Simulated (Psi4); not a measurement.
# C2H6O (dimethyl ether) at PBE0/cc-pVDZ

Aim: the energy change on altering one bond length of C2H6O (dimethyl ether) at PBE0/cc-pVDZ, from 2 runs. 

The calculation is run with Psi4 1.11.

**The experiment to reproduce.**

NIST CCCBDB quotes, for the gas: dipole moment 1.3 D.

The results are compared with them further down.

### 1 Starting point

The species is C2H6O (9 atoms), meant as a singlet with charge 0. As SMILES, `COC`. The coordinates come from a PBE0-D4/def2-TZVP relaxation.

Bond lengths: C1–O2 1.399 Å, O2–C3 1.399 Å, C1–H4 1.100 Å, C1–H5 1.090 Å, C1–H6 1.100 Å, C3–H7 1.100 Å, C3–H8 1.090 Å, C3–H9 1.100 Å. Some angles: C1–O2–C3 112.1°, O2–C1–H4 111.6°, O2–C1–H5 107.7°, O2–C1–H6 111.6°, O2–C3–H7 111.6°, O2–C3–H8 107.7°, O2–C3–H9 111.6°, H4–C1–H5 108.9°, H4–C1–H6 108.2°, H5–C1–H6 108.9°.

### 2 The energy at PBE0/cc-pVDZ

The input, c2h6o.xyz:

```xyz
9
C2H6O
C     -0.413190     0.872670    -0.645330
O      0.563380    -0.127830    -0.595980
C      0.479050    -0.887610     0.575660
H     -1.427650     0.449000    -0.618190
H     -0.283130     1.417120    -1.580990
H     -0.312930     1.577090     0.193180
H     -0.493490    -1.394000     0.659910
H      1.266920    -1.640470     0.540090
H      0.621040    -0.265980     1.471640
```

The input, job.py:

```python
import psi4

psi4.set_memory(1600000000)
psi4.set_num_threads(1)
psi4.set_output_file('c2h6o.out', False)

with open('c2h6o.xyz') as f:
    atoms = ''.join(f.readlines()[2:])
m = psi4.geometry('0 1\n' + atoms + 'symmetry c1')

psi4.set_options({
    'basis': 'cc-pVDZ',
    'reference': 'rks',
    'puream': True,
    'e_convergence': 1e-09,
    'd_convergence': 1e-08,
    'scf_type': 'pk',
    'dft_radial_points': 99,
    'dft_spherical_points': 590,
})

result, w = psi4.energy("pbe0", return_wfn=True)
psi4.oeprop(w, "MAYER_INDICES", "DIPOLE", "LOWDIN_CHARGES")
print(f'pbe0 energy: {result:.10f} Eh')
```

Launch:

```
$ python job.py
```

c2h6o.out, cut to the lines that bear on the results:

```text
[...]
  Running in c1 symmetry.
[...]
  Nuclear repulsion =   84.355496665087713
[...]
  Multiplicity = 1
[...]
  Nalpha       = 13
  Nbeta        = 13
[...]
    Number of basis functions: 72
[...]
   @RKS iter   1:  -154.67290309940270   -3.32614e-01   7.92888e-03 DIIS/ADIIS
[...]
   @RKS iter   9:  -154.84627347850258   -9.60654e-12   7.48568e-09 DIIS
[...]
    Orbital Energies [Eh]
    ---------------------
    Doubly Occupied:
       1A    -19.213633     2A    -10.267863     3A    -10.267857
       4A     -1.065631     5A     -0.741684     6A     -0.653135
       7A     -0.489835     8A     -0.483824     9A     -0.482751
      10A     -0.401876    11A     -0.384044    12A     -0.327164
      13A     -0.263259
[...]
  @RKS Final Energy:  -154.84627347850258
   => Energetics <=
    Nuclear Repulsion Energy =             84.3554966650877134
    One-Electron Energy =                -376.6600747756292549
    Two-Electron Energy =                 153.7936426052412742
    DFT Exchange-Correlation Energy =     -16.3353379732022965
    Empirical Dispersion Energy =           0.0000000000000000
    VV10 Nonlocal Energy =                  0.0000000000000000
    Total Energy =                       -154.8462734785025816
[...]
 Multipole Moments:
 ------------------------------------------------------------------------------------
     Multipole            Electronic (a.u.)      Nuclear  (a.u.)        Total (a.u.)
 ------------------------------------------------------------------------------------
 L = 1.  Multiply by 2.5417464519 to convert [e a0] to [Debye]
 Dipole X            :          1.3945584           -1.7080973           -0.3135389
 Dipole Y            :         -0.3164097            0.3875483            0.0711386
 Dipole Z            :         -1.4752559            1.8069260            0.3316700
 Magnitude           :                                                    0.4619224
[...]
```

On the terminal:

```text
pbe0 energy: -154.8462734785 Eh
```

It took 18 s on 1 thread of Intel Xeon at 2.70GHz, shared host; peak memory 0.8 GiB.

### 3 The distorted shape: energy and forces at PBE0/cc-pVDZ

The input, input.dat:

```
memory 1600 MB

molecule {
  C     -0.493400     0.309118    -1.316157
  O      0.483170    -0.691382    -1.266807
  C      0.398840    -1.451162    -0.095167
  H     -1.507860    -0.114552    -1.289017
  H     -0.363340     0.853568    -2.251817
  H     -0.312930     1.577090     0.193180
  H     -0.573700    -1.957552    -0.010917
  H      1.186710    -2.204022    -0.130737
  H      0.540830    -0.829532     0.800813
  symmetry c1
  no_reorient
  no_com
}

set basis cc-pVDZ
set reference rks
set puream true
set e_convergence 1e-09
set d_convergence 1e-08
set scf_type pk
set dft_radial_points 99
set dft_spherical_points 590

e_tot, wfn = gradient("pbe0", return_wfn=True)
oeprop(wfn, "LOWDIN_CHARGES", "DIPOLE", "WIBERG_LOWDIN_INDICES", title="PBE0")
```

Launch:

```
$ psi4 input.dat output.dat -n 1
```

output.dat, cut to the lines that bear on the results:

```text
[...]
  Running in c1 symmetry.
[...]
  Nuclear repulsion =   82.099449894024630
[...]
  Multiplicity = 1
[...]
  Nalpha       = 13
  Nbeta        = 13
[...]
    Number of basis functions: 72
[...]
   @RKS iter   1:  -154.49877079456235   -3.83569e-01   8.41911e-03 DIIS/ADIIS
[...]
   @RKS iter  12:  -154.73165050298277   -1.39266e-12   1.96724e-09 DIIS
[...]
  @RKS Final Energy:  -154.73165050298277
   => Energetics <=
    Nuclear Repulsion Energy =             82.0994498940246302
    One-Electron Energy =                -371.6872438191309129
    Two-Electron Energy =                 151.0455341563647664
    DFT Exchange-Correlation Energy =     -16.1893907342412824
    Empirical Dispersion Energy =           0.0000000000000000
    VV10 Nonlocal Energy =                  0.0000000000000000
    Total Energy =                       -154.7316505029827738
[...]
  -Total Gradient:
     Atom            X                  Y                   Z
    ------   -----------------  -----------------  -----------------
       1       -0.027309079758     0.002703328708    -0.024341588518
       2        0.020778132534    -0.035616025044    -0.005429723573
       3        0.001025605156     0.005695491473    -0.001954361854
       4        0.004245313626    -0.005043910007    -0.015504054319
       5       -0.005612857068    -0.011657101301    -0.002644562338
       6        0.007147414515     0.043278625452     0.050588632092
       7        0.003939684645     0.001786161761    -0.000570478082
       8       -0.003913664623     0.003838190713     0.001445887356
       9       -0.000300875340    -0.004985520191    -0.001589970771
[...]
 Multipole Moments:
 ------------------------------------------------------------------------------------
     Multipole            Electronic (a.u.)      Nuclear  (a.u.)        Total (a.u.)
 ------------------------------------------------------------------------------------
 L = 1.  Multiply by 2.5417464519 to convert [e a0] to [Debye]
 Dipole X            :         -4.5687550            4.2853508           -0.2834041
 Dipole Y            :         27.9511570          -28.4561007           -0.5049437
 Dipole Z            :         40.1943985          -40.2339605           -0.0395621
 Magnitude           :                                                    0.5803888
[...]
```

Run time: 28 s. Hardware: 1 thread of Intel Xeon at 2.70GHz, shared host; peak memory 0.79 GiB.

### 4 Summary of results

At PBE0/cc-pVDZ:

| quantity | value |
| --- | --- |
| first shape: total energy | -154.84627 Eh |
| first shape: dipole moment | 1.17 D |
| first shape: HOMO energy | -7.16 eV |
| first shape: LUMO energy | 2.05 eV |
| first shape: HOMO–LUMO gap | 9.21 eV |
| distorted shape: total energy | -154.73165 Eh |
| distorted shape: dipole moment | 1.48 D |
| distorted shape: HOMO energy | -7.00 eV |
| distorted shape: LUMO energy | -1.25 eV |
| distorted shape: HOMO–LUMO gap | 5.76 eV |
| distorted shape: largest force on an atom | 3.443 eV/Å |
| energy change with the C1–H6 bond stretched from 1.100 to 1.980 Å | 3.119 eV |

In words: With the C1–H6 bond stretched from 1.100 to 1.980 Å the energy rises by 3.12 eV (301 kJ/mol). The first shape isn't relaxed at this level, so the change isn't measured from a minimum. A restricted reference can't describe the breaking bond well at this length. Experiment gives 1.30 D for the dipole moment (NIST CCCBDB), so the computed value is 0.13 D (10 %) too low.
